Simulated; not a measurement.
# Si3 (triplet): geometry optimisation

Where does this start of Si3 (triplet) end when it is relaxed?

Program: an electronic-structure code, Gaussian basis. Level of theory: UKS PBE0/def2-TZVP. These are calculated values, not measurements.

## Step 1: The starting structure

3 atoms, charge 0, spin multiplicity 3.

Atoms are counted from 1 here; the program's logs count them from 0.

Bond lengths: Si1–Si2 2.186 Å, Si2–Si3 2.186 Å. Angles: Si1–Si2–Si3 171.7°.

The start was built by rule and, where that kept it together, relaxed with GFN2-xTB. Sticks and bond lists go by distance. 

## Step 2: Relaxation

File in.yaml:

```yaml
crystal:
  periodic: [false, false, false]
  atoms:
    - {symbol: Si, position_ang: [-2.180112, -0.049896, -0.000993]}
    - {symbol: Si, position_ang: [0.000193, 0.105118, 0.000878]}
    - {symbol: Si, position_ang: [2.179920, -0.055222, 0.000115]}
basis:
  gaussian: {orbitals: def2-TZVP}
magnetization: {spin_polarized: true, initial_magnetization: 2}
hamiltonian: {xc: pbe0}
relax: {f_tol: 0.004, max_steps: 80}
```

Command:

```
$ dft run in.yaml --threads 1 --pin off --events-out ev --progress --plain --max-ram 2176MiB
```

The program printed:

```text
Functional definition: PBE0
  name "PBE0"
  cite "Adamo & Barone, J. Chem. Phys. 110, 6158 (1999) doi:10.1063/1.478522"
  cite "Perdew, Burke & Ernzerhof, Phys. Rev. Lett. 77, 3865 (1996) doi:10.1103/PhysRevLett.77.3865"
  parent pbe
  parameter a = 0.25
  parameter kappa = 0.804
  parameter beta = 0.06672455060314922
  exchange = (1 - a)*pbe_x(kappa = kappa, mu = beta*pi^2/3) + a*exact_x
  correlation = pbe_c(beta = beta)
804 factors; their error is unknown
mean field evaluation 1: about -23617.6289 eV, gradient 9.7e0 eV
mean field evaluation 2: about -23617.3350 eV, gradient 1.1e1 eV
mean field evaluation 4: about -23618.4282 eV, gradient 5.1e-1 eV
mean field evaluation 8: about -23618.4323 eV, gradient 7.3e-2 eV
mean field evaluation 16: about -23618.5318 eV, gradient 6.0e-4 eV
mean field evaluation 32: about -23618.5318 eV, gradient 9.3e-5 eV
mean field evaluation 64: about -23618.5316 eV, gradient 1.4e-2 eV
mean field -23618.53175682 eV, -867.9650328472 hartree, gradient 7.9e-10 eV, S^2 2.016946; 5 other end points of the search recorded, 0 dependent functions left out
the calculation of the forces begins
reference -23618.53178119 eV, -867.9650337428 hartree; 22, 20 occupied and 89, 91 virtual orbitals, 804 factors
relax step   1: F+E_penalty+E_count = -23618.53175682 eV  Δ(F+E_penalty+E_count) = +0.000e0 eV  max|allowed force component| = 6.079e-1 eV/Å  Δτ_max = 0.0000 Å  (329 SCF iters, accepted)
these checks for a lower state are left out or cut short: starts, cluster_reference, orbital_swaps, neighbouring_geometries, increment
804 factors; their error is unknown
mean field evaluation 96: about -23618.5555 eV, gradient 1.3e-9 eV
mean field -23618.55545909 eV, -867.9659038896 hartree, gradient 8.7e-10 eV, S^2 2.065903; 0 other end points of the search recorded, 0 dependent functions left out
the calculation of the forces begins
reference -23618.55548363 eV, -867.9659047917 hartree; 22, 20 occupied and 89, 91 virtual orbitals, 804 factors
relax step   2: F+E_penalty+E_count = -23618.55545909 eV  Δ(F+E_penalty+E_count) = -2.370e-2 eV  max|allowed force component| = 1.098e-1 eV/Å  Δτ_max = 0.0333 Å  (168 SCF iters, accepted)
these checks for a lower state are left out or cut short: starts, cluster_reference, orbital_swaps, neighbouring_geometries, increment
804 factors; their error is unknown
mean field -23618.55631150 eV, -867.9659352151 hartree, gradient 1.4e-9 eV, S^2 2.076486; 0 other end points of the search recorded, 0 dependent functions left out
the calculation of the forces begins
reference -23618.55633608 eV, -867.9659361186 hartree; 22, 20 occupied and 89, 91 virtual orbitals, 804 factors
relax step   3: F+E_penalty+E_count = -23618.55631150 eV  Δ(F+E_penalty+E_count) = -8.524e-4 eV  max|allowed force component| = 5.189e-3 eV/Å  Δτ_max = 0.0075 Å  (137 SCF iters, accepted)
these checks for a lower state are left out or cut short: starts, cluster_reference, orbital_swaps, neighbouring_geometries, increment
804 factors; their error is unknown
mean field evaluation 128: about -23618.5564 eV, gradient 3.5e-6 eV
mean field -23618.55643494 eV, -867.9659397516 hartree, gradient 3.5e-6 eV, S^2 2.071822; 0 other end points of the search recorded, 0 dependent functions left out
the calculation of the forces begins
reference -23618.55645957 eV, -867.9659406565 hartree; 22, 20 occupied and 89, 91 virtual orbitals, 804 factors
relax step   4: F+E_penalty+E_count = -23618.55643494 eV  Δ(F+E_penalty+E_count) = -1.234e-4 eV  max|allowed force component| = 8.013e-3 eV/Å  Δτ_max = 0.0187 Å  (69 SCF iters, accepted)
these checks for a lower state are left out or cut short: starts, cluster_reference, orbital_swaps, neighbouring_geometries, increment
804 factors; their error is unknown
mean field -23618.55645088 eV, -867.9659403372 hartree, gradient 3.0e-9 eV, S^2 2.072402; 0 other end points of the search recorded, 0 dependent functions left out
the calculation of the forces begins
reference -23618.55647551 eV, -867.9659412423 hartree; 22, 20 occupied and 89, 91 virtual orbitals, 804 factors
relax step   5: F+E_penalty+E_count = -23618.55645088 eV  Δ(F+E_penalty+E_count) = -1.594e-5 eV  max|allowed force component| = 5.079e-3 eV/Å  Δτ_max = 0.0015 Å  (128 SCF iters, accepted)
these checks for a lower state are left out or cut short: starts, cluster_reference, orbital_swaps, neighbouring_geometries, increment
804 factors; their error is unknown
mean field evaluation 160: about -23618.5566 eV, gradient 6.8e-6 eV
mean field -23618.55659403 eV, -867.9659455980 hartree, gradient 6.8e-6 eV, S^2 2.067457; 0 other end points of the search recorded, 0 dependent functions left out
the calculation of the forces begins
reference -23618.55661869 eV, -867.9659465041 hartree; 22, 20 occupied and 89, 91 virtual orbitals, 804 factors
relax step   6: F+E_penalty+E_count = -23618.55659403 eV  Δ(F+E_penalty+E_count) = -1.432e-4 eV  max|allowed force component| = 7.265e-3 eV/Å  Δτ_max = 0.0164 Å  (71 SCF iters, accepted)
these checks for a lower state are left out or cut short: starts, cluster_reference, orbital_swaps, neighbouring_geometries, increment
804 factors; their error is unknown
mean field -23618.55672886 eV, -867.9659505529 hartree, gradient 1.7e-6 eV, S^2 2.065176; 0 other end points of the search recorded, 0 dependent functions left out
the calculation of the forces begins
reference -23618.55675355 eV, -867.9659514602 hartree; 22, 20 occupied and 89, 91 virtual orbitals, 804 factors
relax step   7: F+E_penalty+E_count = -23618.55672886 eV  Δ(F+E_penalty+E_count) = -1.348e-4 eV  max|allowed force component| = 1.362e-2 eV/Å  Δτ_max = 0.0139 Å  (80 SCF iters, accepted)
these checks for a lower state are left out or cut short: starts, cluster_reference, orbital_swaps, neighbouring_geometries, increment
804 factors; their error is unknown
mean field evaluation 192: about -23618.5515 eV, gradient 2.2e-5 eV
mean field -23618.55149478 eV, -867.9657582041 hartree, gradient 4.4e-9 eV, S^2 2.017049; 0 other end points of the search recorded, 0 dependent functions left out
the calculation of the forces begins
reference -23618.55151943 eV, -867.9657591098 hartree; 22, 20 occupied and 89, 91 virtual orbitals, 804 factors
relax step   8: F+E_penalty+E_count = -23618.55149478 eV  Δ(F+E_penalty+E_count) = +5.234e-3 eV  max|allowed force component| = 3.684e-1 eV/Å  Δτ_max = 0.1783 Å  (169 SCF iters, rejected (line search))
these checks for a lower state are left out or cut short: starts, cluster_reference, orbital_swaps, neighbouring_geometries, increment
804 factors; their error is unknown
mean field -23618.55732639 eV, -867.9659725117 hartree, gradient 3.3e-6 eV, S^2 2.050241; 0 other end points of the search recorded, 0 dependent functions left out
the calculation of the forces begins
reference -23618.55735112 eV, -867.9659734205 hartree; 22, 20 occupied and 89, 91 virtual orbitals, 804 factors
relax step   9: F+E_penalty+E_count = -23618.55732639 eV  Δ(F+E_penalty+E_count) = -5.975e-4 eV  max|allowed force component| = 9.827e-3 eV/Å  Δτ_max = 0.0400 Å  (73 SCF iters, accepted)
these checks for a lower state are left out or cut short: starts, cluster_reference, orbital_swaps, neighbouring_geometries, increment
804 factors; their error is unknown
mean field evaluation 224: about -23618.5583 eV, gradient 1.4e-2 eV
mean field -23618.55835175 eV, -867.9660101929 hartree, gradient 1.4e-8 eV, S^2 2.018724; 0 other end points of the search recorded, 0 dependent functions left out
the calculation of the forces begins
reference -23618.55837642 eV, -867.9660110997 hartree; 22, 20 occupied and 89, 91 virtual orbitals, 804 factors
relax step  10: F+E_penalty+E_count = -23618.55835175 eV  Δ(F+E_penalty+E_count) = -1.025e-3 eV  max|allowed force component| = 1.563e-1 eV/Å  Δτ_max = 0.0944 Å  (155 SCF iters, accepted)
these checks for a lower state are left out or cut short: starts, cluster_reference, orbital_swaps, neighbouring_geometries, increment
804 factors; their error is unknown
mean field evaluation 256: about -23618.5603 eV, gradient 5.0e-6 eV
mean field -23618.56034722 eV, -867.9660835251 hartree, gradient 4.1e-8 eV, S^2 2.013030; 0 other end points of the search recorded, 0 dependent functions left out
the calculation of the forces begins
reference -23618.56037180 eV, -867.9660844283 hartree; 22, 20 occupied and 89, 91 virtual orbitals, 804 factors
relax step  11: F+E_penalty+E_count = -23618.56034722 eV  Δ(F+E_penalty+E_count) = -1.995e-3 eV  max|allowed force component| = 1.816e-1 eV/Å  Δτ_max = 0.0552 Å  (137 SCF iters, accepted)
these checks for a lower state are left out or cut short: starts, cluster_reference, orbital_swaps, neighbouring_geometries, increment
804 factors; their error is unknown
mean field -23618.56997631 eV, -867.9664373878 hartree, gradient 4.6e-6 eV, S^2 2.013302; 0 other end points of the search recorded, 0 dependent functions left out
the calculation of the forces begins
reference -23618.57000075 eV, -867.9664382860 hartree; 22, 20 occupied and 89, 91 virtual orbitals, 804 factors
relax step  12: F+E_penalty+E_count = -23618.56997631 eV  Δ(F+E_penalty+E_count) = -9.629e-3 eV  max|allowed force component| = 8.301e-2 eV/Å  Δτ_max = 0.1144 Å  (66 SCF iters, accepted)
these checks for a lower state are left out or cut short: starts, cluster_reference, orbital_swaps, neighbouring_geometries, increment
804 factors; their error is unknown
mean field -23618.57803841 eV, -867.9667336642 hartree, gradient 8.5e-6 eV, S^2 2.013786; 0 other end points of the search recorded, 0 dependent functions left out
the calculation of the forces begins
reference -23618.57806297 eV, -867.9667345671 hartree; 22, 20 occupied and 89, 91 virtual orbitals, 804 factors
relax step  13: F+E_penalty+E_count = -23618.57803841 eV  Δ(F+E_penalty+E_count) = -8.062e-3 eV  max|allowed force component| = 2.175e-1 eV/Å  Δτ_max = 0.1256 Å  (66 SCF iters, accepted)
these checks for a lower state are left out or cut short: starts, cluster_reference, orbital_swaps, neighbouring_geometries, increment
804 factors; their error is unknown
mean field evaluation 288: about -23618.4835 eV, gradient 2.5e-2 eV
mean field -23618.58262307 eV, -867.9669021477 hartree, gradient 1.2e-5 eV, S^2 2.015069; 0 other end points of the search recorded, 0 dependent functions left out
the calculation of the forces begins
reference -23618.58264777 eV, -867.9669030551 hartree; 22, 20 occupied and 89, 91 virtual orbitals, 804 factors
relax step  14: F+E_penalty+E_count = -23618.58262307 eV  Δ(F+E_penalty+E_count) = -4.585e-3 eV  max|allowed force component| = 4.222e-1 eV/Å  Δτ_max = 0.1998 Å  (72 SCF iters, accepted)
these checks for a lower state are left out or cut short: starts, cluster_reference, orbital_swaps, neighbouring_geometries, increment
804 factors; their error is unknown
mean field -23618.58120438 eV, -867.9668500115 hartree, gradient 1.8e-5 eV, S^2 2.016248; 0 other end points of the search recorded, 0 dependent functions left out
the calculation of the forces begins
reference -23618.58122907 eV, -867.9668509189 hartree; 22, 20 occupied and 89, 91 virtual orbitals, 804 factors
relax step  15: F+E_penalty+E_count = -23618.58120438 eV  Δ(F+E_penalty+E_count) = +1.419e-3 eV  max|allowed force component| = 1.680e-1 eV/Å  Δτ_max = 0.2000 Å  (83 SCF iters, rejected (line search))
these checks for a lower state are left out or cut short: starts, cluster_reference, orbital_swaps, neighbouring_geometries, increment
804 factors; their error is unknown
mean field evaluation 320: about -23618.6006 eV, gradient 1.6e-5 eV
mean field -23618.60058462 eV, -867.9675622223 hartree, gradient 2.3e-6 eV, S^2 2.014919; 0 other end points of the search recorded, 0 dependent functions left out
the calculation of the forces begins
reference -23618.60060922 eV, -867.9675631262 hartree; 22, 20 occupied and 89, 91 virtual orbitals, 804 factors
relax step  16: F+E_penalty+E_count = -23618.60058462 eV  Δ(F+E_penalty+E_count) = -1.796e-2 eV  max|allowed force component| = 8.643e-3 eV/Å  Δτ_max = 0.0577 Å  (73 SCF iters, accepted)
these checks for a lower state are left out or cut short: starts, cluster_reference, orbital_swaps, neighbouring_geometries, increment
804 factors; their error is unknown
mean field -23618.60061314 eV, -867.9675632705 hartree, gradient 6.3e-6 eV, S^2 2.014962; 0 other end points of the search recorded, 0 dependent functions left out
the calculation of the forces begins
reference -23618.60063774 eV, -867.9675641745 hartree; 22, 20 occupied and 89, 91 virtual orbitals, 804 factors
relax step  17: F+E_penalty+E_count = -23618.60061314 eV  Δ(F+E_penalty+E_count) = -2.852e-5 eV  max|allowed force component| = 5.030e-4 eV/Å  Δτ_max = 0.0052 Å  (66 SCF iters, accepted)
804 factors; their error is unknown
mean field evaluation 352: about -23618.0438 eV, gradient 1.5e-2 eV
mean field evaluation 384: about -23618.5206 eV, gradient 2.0e0 eV
mean field -23618.60061314 eV, -867.9675632705 hartree, gradient 6.3e-6 eV, S^2 2.014962; 7 other end points of the search recorded, 0 dependent functions left out
the calculation of the forces begins
reference -23618.60063774 eV, -867.9675641745 hartree; 22, 20 occupied and 89, 91 virtual orbitals, 804 factors
Total energy: -23618.60063774 eV, -867.9675641745 hartree
Atom 0 at    -1.879971    -0.403057    -0.003863 Å, force     0.000300    -0.000279    -0.000002 eV/Å
Atom 1 at     0.000994     0.810747     0.006772 Å, force     0.000086     0.000503     0.000004 eV/Å
Atom 2 at     1.878978    -0.407690    -0.002908 Å, force    -0.000385    -0.000224    -0.000002 eV/Å
Dipole moment:     0.000048     0.037312     0.000312 e Å
```

It took 5.2 min on 1 thread of AMD EPYC 7R43, shared host; peak memory 0.36 GiB.

Energy and force along the way: (the energy doesn't fall at every step)

```
step  energy from step 1 (eV)  largest force component (eV/Å)
   1                   0.0000                          0.6079
   2                  -0.0237                          0.1098
   3                  -0.0246                          0.0052
   4                  -0.0247                          0.0080
   5                  -0.0247                          0.0051
   6                  -0.0248                          0.0073
   7                  -0.0250                          0.0136
   8                  -0.0197                          0.3684
   9                  -0.0256                          0.0098
  10                  -0.0266                          0.1563
  11                  -0.0286                          0.1816
  12                  -0.0382                          0.0830
  13                  -0.0463                          0.2175
  14                  -0.0509                          0.4222
  15                  -0.0494                          0.1680
  16                  -0.0688                          0.0086
  17                  -0.0689                          0.0005
```

Bond lengths before and after, largest changes first:

```
   bond  before (Å)  after (Å)  change (Å)
Si2–Si3       2.186      2.239      +0.053
Si1–Si2       2.186      2.239      +0.053
```

Mulliken charges at the end point, from the report:

```
atom  value (e)
 Si1       0.00
 Si2      -0.01
 Si3       0.00
```

At the end: Bond lengths: Si1–Si2 2.239 Å, Si2–Si3 2.239 Å. Angles: Si1–Si2–Si3 114.2°.

## Step 3: Summary of results

| quantity | value |
| --- | --- |
| steps | 17 |
| energy gained | 0.069 eV |
| shift from the start (rms) | 0.556 Å |
| total energy | -23618.6006 eV |
| dipole moment | 0.18 D |
| ⟨S²⟩ | 2.015 |

**Reading.** The bonds of the start are those of the end. Si2–Si3 went from 2.186 to 2.239 Å. No vibrations were run, so this is a stationary point, not a proven minimum, and this spin need not be the ground state's.
